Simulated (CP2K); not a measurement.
# BLYP-D3(BJ)/DZVP-MOLOPT-SR-GTH (core potential) run of C2H5N (SMILES C=NC)

What is the energy change on altering one bond length of C2H5N at BLYP-D3(BJ)/DZVP-MOLOPT-SR-GTH (core potential)? 

The calculation is run with CP2K 2026.2.

**Measured values to compare with.**

NIST CCCBDB quotes, for the gas: dipole moment 1.53 D.

The results are compared with them further down.

**1. The structure to begin with**

The species is C2H5N (8 atoms), meant as a singlet with charge 0. As SMILES, `C=NC`. Geometry: relaxed at PBE0-D4/def2-TZVP.

Bond lengths: C1–N2 1.257 Å, N2–C3 1.439 Å, C1–H4 1.100 Å, C1–H5 1.090 Å, C3–H6 1.100 Å, C3–H7 1.093 Å, C3–H8 1.093 Å. Angles: C1–N2–C3 117.9°, N2–C1–H4 123.2°, N2–C1–H5 119.4°, N2–C3–H6 113.7°, N2–C3–H7 109.0°, N2–C3–H8 109.1°, H4–C1–H5 117.3°, H6–C3–H7 109.1°, H6–C3–H8 109.1°, H7–C3–H8 106.7°.

**2. The energy at BLYP-D3(BJ)/DZVP-MOLOPT-SR-GTH (core potential)**

molecule.xyz

```xyz
8

C     -0.710300     0.748600    -0.789300
N      0.446000     0.313400    -0.558400
C      0.623700    -0.564000     0.568100
H     -1.585200     0.492200    -0.173900
H     -0.872600     1.413800    -1.636900
H     -0.302900    -0.759200     1.127700
H      1.036200    -1.514100     0.218000
H      1.365100    -0.130600     1.244700
```

gas.inp

```
&GLOBAL
  PROJECT_NAME gas
  RUN_TYPE ENERGY
  PRINT_LEVEL MEDIUM
&END GLOBAL

&FORCE_EVAL
  METHOD QUICKSTEP
  &DFT
    BASIS_SET_FILE_NAME BASIS_MOLOPT
    POTENTIAL_FILE_NAME GTH_POTENTIALS
    &QS
      METHOD GPW
      EPS_DEFAULT 1.0E-10
    &END QS
    &MGRID
      CUTOFF 400
      REL_CUTOFF 50
      NGRIDS 4
    &END MGRID
    &POISSON
      PERIODIC NONE
      POISSON_SOLVER WAVELET
    &END POISSON
    &SCF
      SCF_GUESS ATOMIC
      EPS_SCF 1.0E-06
      MAX_SCF 100
      ADDED_MOS 5
      &DIAGONALIZATION
        ALGORITHM STANDARD
      &END DIAGONALIZATION
      &MIXING
        METHOD BROYDEN_MIXING
        ALPHA 0.3
        NBUFFER 4
      &END MIXING
    &END SCF
    &XC
      &XC_FUNCTIONAL BLYP
      &END XC_FUNCTIONAL
      &VDW_POTENTIAL
        POTENTIAL_TYPE PAIR_POTENTIAL
        &PAIR_POTENTIAL
          TYPE DFTD3(BJ)
          PARAMETER_FILE_NAME dftd3.dat
          REFERENCE_FUNCTIONAL BLYP
          R_CUTOFF 15
        &END PAIR_POTENTIAL
      &END VDW_POTENTIAL
    &END XC
    &PRINT
      &MOMENTS
        PERIODIC F
        REFERENCE COM
        MAX_MOMENT 1
      &END MOMENTS
      &MO ON
        ENERGIES T
        OCCUPATION_NUMBERS T
        NDIGITS 6
        &EACH
          QS_SCF 0
        &END EACH
        ADD_LAST NUMERIC
      &END MO
      &HIRSHFELD OFF
      &END HIRSHFELD
    &END PRINT
  &END DFT
  &SUBSYS
    &CELL
      ABC 13 13 13
      PERIODIC NONE
    &END CELL
    &TOPOLOGY
      COORD_FILE_NAME molecule.xyz
      COORD_FILE_FORMAT XYZ
      &CENTER_COORDINATES
      &END CENTER_COORDINATES
    &END TOPOLOGY
    &KIND C
      BASIS_SET DZVP-MOLOPT-SR-GTH-q4
      POTENTIAL GTH-BLYP-q4
    &END KIND
    &KIND N
      BASIS_SET DZVP-MOLOPT-SR-GTH-q5
      POTENTIAL GTH-BLYP-q5
    &END KIND
    &KIND H
      BASIS_SET DZVP-MOLOPT-SR-GTH-q1
      POTENTIAL GTH-BLYP-q1
    &END KIND
  &END SUBSYS
&END FORCE_EVAL
```

Command:

```sh
$ OMP_NUM_THREADS=1 cp2k.psmp -i gas.inp > gas.out 2>&1
```

The program printed:

```text
CP2K| version string:                                       CP2K version 2026.2
[...]
 GLOBAL| Method name                                                        CP2K
[...]
 GLOBAL| Run type                                                         ENERGY
[...]
 DFT| Spin restricted Kohn-Sham (RKS) calculation                            RKS
 DFT| Multiplicity                                                             1
[...]
 DFT| Charge                                                                   0
[...]
 FUNCTIONAL| BECKE88:
 FUNCTIONAL| LYP:
[...]
 QS| Method:                                                                 GPW
[...]
 QS| Density cutoff [a.u.]:                                                200.0
[...]
 QS| Relative density cutoff [a.u.]:                                        25.0
[...]
                             - Atoms:                                          8
[...]
                             - Spherical basis functions:                     64
[...]
 Number of electrons:                                                         18
[...]
     1 NoMix/Diag. 0.30E+00    3.6     0.89120176       -23.4022935558 -2.34E+01
[...]
    24 Broy./Diag. 0.30E+00    3.4     0.00000055       -24.2037970753 -7.50E-06
  *** SCF run converged in    24 steps ***
[...]
  Overlap energy of the core charge distribution:               0.00000193664767
  Self energy of the core charge distribution:                -58.68575229638380
  Core Hamiltonian energy:                                     18.28811619975187
  Hartree energy:                                              23.93356577864907
  Exchange-correlation energy:                                 -7.73141614286700
  Dispersion energy:                                           -0.00831255108193
  Total energy:                                               -24.20379707528411
[...]
                     Mulliken Population Analysis
 #  Atom  Element  Kind  Atomic population                           Net charge
       1     C        1          3.967280                              0.032720
       2     N        2          5.143390                             -0.143390
       3     C        1          4.189011                             -0.189011
       4     H        3          0.955765                              0.044235
       5     H        3          0.949986                              0.050014
       6     H        3          0.942281                              0.057719
       7     H        3          0.926094                              0.073906
       8     H        3          0.926194                              0.073806
 # Total charge                             18.000000                 -0.000000
[...]
  Dipole moment [Debye]
    X= -0.1185136E+01 Y= -0.3539284E+00 Z=  0.8379674E+00  Total=      1.4939886
 ENERGY| Total FORCE_EVAL ( QS ) energy [hartree]            -24.203797075284115
[...]
```

Wall time 85 s (1 thread of Arm Neoverse V1, shared host); peak memory 2.2 GiB.

**3. The distorted shape at the same level**

run.inp

```
&GLOBAL
  PROJECT_NAME run
  RUN_TYPE ENERGY
  PRINT_LEVEL MEDIUM
&END GLOBAL

&FORCE_EVAL
  METHOD QUICKSTEP
  &DFT
    BASIS_SET_FILE_NAME BASIS_MOLOPT
    POTENTIAL_FILE_NAME GTH_POTENTIALS
    &QS
      METHOD GPW
      EPS_DEFAULT 1.0E-10
    &END QS
    ! plane-wave cutoff in Ry
    &MGRID
      CUTOFF 400
      REL_CUTOFF 50
      NGRIDS 4
    &END MGRID
    &POISSON
      PERIODIC NONE
      POISSON_SOLVER WAVELET
    &END POISSON
    ! SCF settings
    &SCF
      SCF_GUESS ATOMIC
      EPS_SCF 1.0E-06
      MAX_SCF 100
      ADDED_MOS 10
      &DIAGONALIZATION
        ALGORITHM STANDARD
      &END DIAGONALIZATION
      &MIXING
        METHOD PULAY_MIXING
        ALPHA 0.4
        NBUFFER 4
      &END MIXING
    &END SCF
    &XC
      &XC_FUNCTIONAL BLYP
      &END XC_FUNCTIONAL
      &VDW_POTENTIAL
        POTENTIAL_TYPE PAIR_POTENTIAL
        &PAIR_POTENTIAL
          TYPE DFTD3(BJ)
          PARAMETER_FILE_NAME dftd3.dat
          REFERENCE_FUNCTIONAL BLYP
          R_CUTOFF 15
        &END PAIR_POTENTIAL
      &END VDW_POTENTIAL
    &END XC
    ! extra output
    &PRINT
      &MOMENTS
        PERIODIC F
        REFERENCE COM
        MAX_MOMENT 1
      &END MOMENTS
      &MO ON
        ENERGIES T
        OCCUPATION_NUMBERS T
        NDIGITS 6
        &EACH
          QS_SCF 0
        &END EACH
        ADD_LAST NUMERIC
      &END MO
      &HIRSHFELD OFF
      &END HIRSHFELD
    &END PRINT
  &END DFT
  &SUBSYS
    ! vacuum box
    &CELL
      ABC 13.1 13.1 13.1
      PERIODIC NONE
    &END CELL
    &COORD
      C     -0.579027     0.787071    -0.881637
      N      0.577273     0.351871    -0.650737
      C      0.754973    -0.525529     0.475763
      H     -1.585200     0.492200    -0.173900
      H     -0.741327     1.452271    -1.729237
      H     -0.171627    -0.720729     1.035363
      H      1.167473    -1.475629     0.125663
      H      1.496373    -0.092129     1.152363
    &END COORD
    &TOPOLOGY
      &CENTER_COORDINATES
      &END CENTER_COORDINATES
    &END TOPOLOGY
    &KIND C
      BASIS_SET DZVP-MOLOPT-SR-GTH-q4
      POTENTIAL GTH-BLYP-q4
    &END KIND
    &KIND N
      BASIS_SET DZVP-MOLOPT-SR-GTH-q5
      POTENTIAL GTH-BLYP-q5
    &END KIND
    &KIND H
      BASIS_SET DZVP-MOLOPT-SR-GTH-q1
      POTENTIAL GTH-BLYP-q1
    &END KIND
  &END SUBSYS
&END FORCE_EVAL
```

Command:

```sh
$ OMP_NUM_THREADS=1 cp2k.psmp -i run.inp -o run.out
```

The program printed (excerpt; [...] marks lines left out):

```text
CP2K| version string:                                       CP2K version 2026.2
[...]
 GLOBAL| Method name                                                        CP2K
[...]
 GLOBAL| Run type                                                         ENERGY
[...]
 DFT| Spin restricted Kohn-Sham (RKS) calculation                            RKS
 DFT| Multiplicity                                                             1
[...]
 DFT| Charge                                                                   0
[...]
 FUNCTIONAL| BECKE88:
 FUNCTIONAL| LYP:
[...]
 QS| Method:                                                                 GPW
[...]
 QS| Density cutoff [a.u.]:                                                200.0
[...]
 QS| Relative density cutoff [a.u.]:                                        25.0
[...]
                             - Atoms:                                          8
[...]
                             - Spherical basis functions:                     64
[...]
 Number of electrons:                                                         18
[...]
     1 NoMix/Diag. 0.40E+00    3.8     0.88906746       -23.3709788192 -2.34E+01
[...]
    22 Pulay/Diag. 0.40E+00    3.4     0.00000077       -24.1923575856 -1.12E-06
  *** SCF run converged in    22 steps ***
[...]
  Overlap energy of the core charge distribution:               0.00000170558354
  Self energy of the core charge distribution:                -58.68575229638380
  Core Hamiltonian energy:                                     18.15358388463041
  Hartree energy:                                              24.03296342414312
  Exchange-correlation energy:                                 -7.68484559609242
  Dispersion energy:                                           -0.00830870746002
  Total energy:                                               -24.19235758557917
[...]
                     Mulliken Population Analysis
 #  Atom  Element  Kind  Atomic population                           Net charge
       1     C        1          4.003511                             -0.003511
       2     N        2          5.163013                             -0.163013
       3     C        1          4.186023                             -0.186023
[...]
  Dipole moment [Debye]
    X= -0.1061559E+01 Y= -0.3511595E+00 Z=  0.7958849E+00  Total=      1.3724625
 ENERGY| Total FORCE_EVAL ( QS ) energy [hartree]            -24.192357585579167
[...]
```

Run time: 77 s. Hardware: 1 thread of Arm Neoverse V1, shared host; peak memory 2.1 GiB.

**4. Results**

Level: BLYP-D3(BJ)/DZVP-MOLOPT-SR-GTH (core potential).

```
                                                         quantity          value
                                        first shape: total energy   -24.20380 Eh
                                       first shape: dipole moment         1.49 D
                                         first shape: HOMO energy       -5.62 eV
                                         first shape: LUMO energy       -0.99 eV
                                       first shape: HOMO–LUMO gap        4.63 eV
                                   first shape: dispersion energy  -21.82 kJ/mol
                                    distorted shape: total energy   -24.19236 Eh
                                   distorted shape: dipole moment         1.37 D
                                     distorted shape: HOMO energy       -5.69 eV
                                     distorted shape: LUMO energy       -0.97 eV
                                   distorted shape: HOMO–LUMO gap        4.72 eV
                               distorted shape: dispersion energy  -21.81 kJ/mol
energy change with the C1–H4 bond stretched from 1.100 to 1.265 Å       0.311 eV
```

With the C1–H4 bond stretched from 1.100 to 1.265 Å the energy rises by 0.31 eV (7.2 kcal/mol). The first shape isn't relaxed at this level, so the change isn't measured from a minimum. Experiment gives 1.53 D for the dipole moment (NIST CCCBDB), so the computed value is 0.04 D (2.4 %) too low.
